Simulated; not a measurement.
# NH2O (quartet): correlated methods under varied settings at distance O1–H3 along a hydrogen transfer = 0.960 Å

What do other methods and options give for NH2O (quartet) at this geometry, and how long do they take?

The runs use an electronic-structure code, Gaussian basis; the settings change from run to run.

6 further runs of the same task are left out: 6 that didn't finish.

### 1 What is computed

The geometry derives from fragments relaxed apart (PBE0/def2-TZVP) and kept rigid, so it is no stationary point. A hydrogen atom is moved between rigid fragments.

4 atoms, charge 0, spin multiplicity 4.

Atoms are counted from 1 here; the program's logs count them from 0.

Bond lengths: O1–H2 0.960 Å, O1–H3 0.960 Å, H3–N4 1.281 Å. Angles: H2–O1–H3 105.1°, O1–H3–N4 180.0°.

### 2 HF/def2-mTZVP

in.yaml

```yaml
crystal:
  periodic: [false, false, false]
  atoms:
    - {symbol: O, position_ang: [-1.002589, -0.029165, 0.000000]}
    - {symbol: H, position_ang: [-1.251898, 0.897410, 0.000000]}
    - {symbol: H, position_ang: [-0.043060, -0.029165, 0.000000]}
    - {symbol: N, position_ang: [1.238411, -0.029165, 0.000000]}
basis:
  gaussian: {orbitals: def2-mTZVP}
magnetization: {spin_polarized: false, initial_magnetization: 3}
hamiltonian: {xc: hf}
output: {forces: true, orbitals: {seedname: orbitals}}
```

On the command line:

```
> dft run in.yaml --threads 1 --pin off --events-out ev --progress --plain --max-ram 2393MiB
```

What it wrote:

```text
Functional definition: HF
  name "HF"
  cite "Fock, Z. Phys. 61, 126 (1930) doi:10.1007/BF01340294"
  parent pbe
  exchange = exact_x
  correlation = 0
437 factors; integrals over basis functions are off by at most 1.2e-3 eV
mean field evaluation 1: about -3544.9641 eV, gradient 3.5e1 eV
mean field evaluation 2: about -3544.9783 eV, gradient 3.5e1 eV
mean field evaluation 4: about -3548.0249 eV, gradient 5.3e0 eV
mean field evaluation 8: about -3548.1624 eV, gradient 4.9e-1 eV
mean field evaluation 16: about -3548.1646 eV, gradient 1.8e-5 eV
mean field -3548.16459087 eV, -130.3926436822 hartree, gradient 1.8e-5 eV, S^2 3.750000; 0 other end points of the search recorded, 0 dependent functions left out
the calculation of the forces begins
reference -3548.16459087 eV, -130.3926436822 hartree; 10, 7 occupied and 39, 42 virtual orbitals, 437 factors
Total energy: -3548.16459087 eV, -130.3926436822 hartree
Atom 0 at    -1.002589    -0.029165     0.000000 Å, force    -1.820205     0.837573     0.000000 eV/Å
Atom 1 at    -1.251898     0.897410     0.000000 Å, force     0.043381    -0.766011    -0.000000 eV/Å
Atom 2 at    -0.043060    -0.029165     0.000000 Å, force    -3.560085    -0.007485    -0.000000 eV/Å
Atom 3 at     1.238411    -0.029165     0.000000 Å, force     5.336909    -0.064077    -0.000000 eV/Å
Dipole moment:     0.348355     0.320981     0.000000 e Å
```

Run time: 0.75 s. Hardware: 1 thread of Intel Xeon Platinum 8259CL at 2.50GHz, shared host.

### 3 MP2 on ROHF/cc-pVDZ

Changes to in.yaml since step 2:

```diff
@@ -8,5 +8,5 @@
 basis:
-  gaussian: {orbitals: def2-mTZVP}
+  gaussian: {orbitals: cc-pVDZ}
 magnetization: {spin_polarized: false, initial_magnetization: 3}
-hamiltonian: {xc: hf}
-output: {forces: true, orbitals: {seedname: orbitals}}
+correlation: {method: mp2, electrons: valence}
+scf: {lower_state_search: light}
```

Launched as before.

What it wrote:

```text
Functional definition: HF
  name "HF"
  cite "Fock, Z. Phys. 61, 126 (1930) doi:10.1007/BF01340294"
  parent pbe
  exchange = exact_x
  correlation = 0
352 factors; integrals over basis functions are off by at most 1.4e-3 eV
mean field evaluation 1: about -3544.5268 eV, gradient 3.2e1 eV
mean field evaluation 2: about -3544.5469 eV, gradient 3.2e1 eV
mean field evaluation 4: about -3547.1390 eV, gradient 4.6e0 eV
mean field evaluation 8: about -3547.2568 eV, gradient 4.4e-1 eV
mean field evaluation 16: about -3547.2584 eV, gradient 1.6e-6 eV
mean field -3547.25843999 eV, -130.3593432515 hartree, gradient 1.6e-6 eV, S^2 3.750000; 0 other end points of the search recorded, 0 dependent functions left out
2 core orbitals not correlated: weight in the atoms' cores, before any rotation towards them, 1.000 or more for the frozen orbitals, at most 0.000 for the correlated occupied ones
reference -3547.25843999 eV, -130.3593432515 hartree; 8, 5 occupied and 28, 31 virtual orbitals, 352 factors
second order -7.75617571 eV of doubles, -0.08378590 eV of singles
Total energy: -3555.09840160 eV, -130.6474565266 hartree
```

Run time: 0.39 s. Hardware: 1 thread of Intel Xeon Platinum 8259CL at 2.50GHz, shared host.

### 4 CCSDT on ROHF/6-31G

Changes to in.yaml since step 3:

```diff
@@ -8,5 +8,5 @@
 basis:
-  gaussian: {orbitals: cc-pVDZ}
+  gaussian: {orbitals: 6-31G}
 magnetization: {spin_polarized: false, initial_magnetization: 3}
-correlation: {method: mp2, electrons: valence}
-scf: {lower_state_search: light}
+correlation: {method: ccsdt, electrons: all}
+scf: {lower_state_search: full}
```

Launched as before.

What it wrote, cut to the lines that bear on the results:

```text
Functional definition: HF
  name "HF"
  cite "Fock, Z. Phys. 61, 126 (1930) doi:10.1007/BF01340294"
  parent pbe
[...]
442 factors; integrals over basis functions are off by at most 3.0e-8 eV
[...]
mean field -3545.83007583 eV, -130.3068518369 hartree, gradient 1.6e-6 eV, S^2 3.750000; 5 other end points of the search recorded, 0 dependent functions left out
[...]
reference -3545.83007583 eV, -130.3068518369 hartree; 10, 7 occupied and 12, 15 virtual orbitals, 442 factors
second order -4.42802814 eV of doubles, -0.08890020 eV of singles
cycle   1  -4.71267862 eV  change   -1.9e-1 eV  update   6.0e-2
[...]
cycle  16  -4.99787818 eV  change   -8.8e-7 eV  update   9.9e-7
Total energy: -3550.82795401 eV, -130.4905204723 hartree
```

Wall time 5 s (1 thread of Intel Xeon Platinum 8259CL at 2.50GHz, shared host).

From the report: correlation -4.9979 eV; T1 0.019; largest double amplitude 0.05.

### 5 CCSDT(Q)/6-31G

Changes to in.yaml since step 4:

```diff
@@ -10,3 +10,4 @@
 magnetization: {spin_polarized: false, initial_magnetization: 3}
-correlation: {method: ccsdt, electrons: all}
-scf: {lower_state_search: full}
+hamiltonian: {xc: {name: PBE0}}
+correlation: {method: ccsdt_q, electrons: valence}
+output: {forces: true}
```

Same command.

What it wrote, cut to the lines that bear on the results:

```text
Functional definition: PBE0
  name "PBE0"
  cite "Adamo & Barone, J. Chem. Phys. 110, 6158 (1999) doi:10.1063/1.478522"
  cite "Perdew, Burke & Ernzerhof, Phys. Rev. Lett. 77, 3865 (1996) doi:10.1103/PhysRevLett.77.3865"
  parent pbe
[...]
442 factors; integrals over basis functions are off by at most 3.0e-8 eV
[...]
mean field -3559.02331689 eV, -130.7916945030 hartree, gradient 4.3e-6 eV, S^2 3.750000; 0 other end points of the search recorded, 0 dependent functions left out
[...]
2 core orbitals not correlated: weight in the atoms' cores, before any rotation towards them, 1.000 or more for the frozen orbitals, at most 0.000 for the correlated occupied ones
reference -3545.46301416 eV, -130.2933625693 hartree; 8, 5 occupied and 12, 15 virtual orbitals, 442 factors
second order -4.71686130 eV of doubles, -0.33053058 eV of singles
cycle   1  -4.98685558 eV  change    6.2e-2 eV  update   6.9e-2
[...]
cycle  15  -5.29462215 eV  change   -5.1e-7 eV  update   1.3e-6
perturbative correction -0.01496073 eV, -0.0005497968 hartree
[...]
Total energy: -3550.77259705 eV, -130.4884861414 hartree
Atom 0 at    -1.002589    -0.029165     0.000000 Å, force    -2.933202    -0.403563     0.000000 eV/Å
Atom 1 at    -1.251898     0.897410     0.000000 Å, force    -0.852666     0.985743     0.000000 eV/Å
Atom 2 at    -0.043060    -0.029165     0.000000 Å, force    -0.801069    -0.593350    -0.000000 eV/Å
Atom 3 at     1.238411    -0.029165     0.000000 Å, force     4.586937     0.011170     0.000000 eV/Å
Dipole moment:     0.303779     0.402428    -0.000000 e Å
```

It took 56 s on 1 thread of Intel Xeon Platinum 8259CL at 2.50GHz, shared host; peak memory 0.48 GiB.

From the report: correlation -5.3096 eV; T1 0.020; largest double amplitude 0.05. The orbitals are Kohn-Sham ones, so correlation energy and T1 don't compare with those on Hartree-Fock orbitals.

### 6 All runs side by side

Where basis and cores are those of an earlier UCCSDT(Q)/cc-pVDZ run (-3555.9698 eV), and the state is the same kind, the miss against it is given.

| level | correlated | functions | energy (eV) | from UCCSDT(Q) (meV) | time |
| --- | --- | --- | --- | --- | --- |
| HF/def2-mTZVP |  | 49 | -3548.1646 |  | 0.75 s |
| MP2 on ROHF/cc-pVDZ | valence | 38 | -3555.0984 | 871.4 | 0.39 s |
| CCSDT on ROHF/6-31G | all | 22 | -3550.8280 |  | 5 s |
| CCSDT(Q)/6-31G (on PBE0 orbitals) | valence | 22 | -3550.7726 |  | 56 s |

### 7 Summary of results

| quantity | value |
| --- | --- |
| runs | 4 |
| quickest | MP2 on ROHF/cc-pVDZ, 0.39 s |
| slowest | CCSDT(Q)/6-31G (on PBE0 orbitals), 56 s |

**Reading.** Total energies in different bases, with other cores or another treatment of relativity can't be set against each other. CCSDT(Q)/6-31G (on PBE0 orbitals) took 144 times as long as MP2 on ROHF/cc-pVDZ; the jobs differ in more than the method.
